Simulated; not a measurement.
With the unnamed program at the PBEsol level (PAW), Sc in the hcp (Mg type) structure (P6_3/mmc) relaxes to a = 3.277 Å, c = 5.082 Å. Sc has 12 nearest neighbours from 3.17 Å (anticuboctahedral).

Electronic character: metallic (no gap).

The bulk modulus is 57.1 GPa. The relaxed-ion elastic constants in GPa are C11 = 105, C12 = 39.4, C13 = 30.6, C33 = 105, C44 = 32.7. The elastic constants imply a Debye temperature near 377 K.

Measured, for comparison: V (Å³/atom) 24.77 [static lattice; 0 K; as given in K. Lejaeghere, V. Van Speybroeck, G. Van Oost et al., Critical reviews in solid state and materials sciences (2013), arXiv:1204.2733] against 23.63; B₀ (GPa) 55.6 [static lattice; 0 K; sources disagree; as given in Vázquez-Parga, Fernández-Martínez, Viñes, J. Chem. Theory Comput. (2023), doi:10.1021/acs.jctc.3c00612] against 57.1; C11 (GPa) 99.0 [temperature not stated; as given in Michael J. Mehl, Dimitrios A. Papaconstantopoulos, Physical review. B, Condensed matter (1996), arXiv:mtrl-th/9602003] against 105. The calculation is for a static lattice.

The cell was relaxed with PBEsol under the symmetry of its start. The run is not spin-polarised. As this level gives no gap, shear constants depend on the k-mesh and smearing (Fermi–Dirac, 0.1 eV here). Axis ratios of metals converge slowly with the k-mesh, so a and c are less sure than the volume. On the denser mesh and wider smearing of the elastic run this cell carries a stress of 0.4 GPa.

Potentials: the later of the program's two PAW sets.
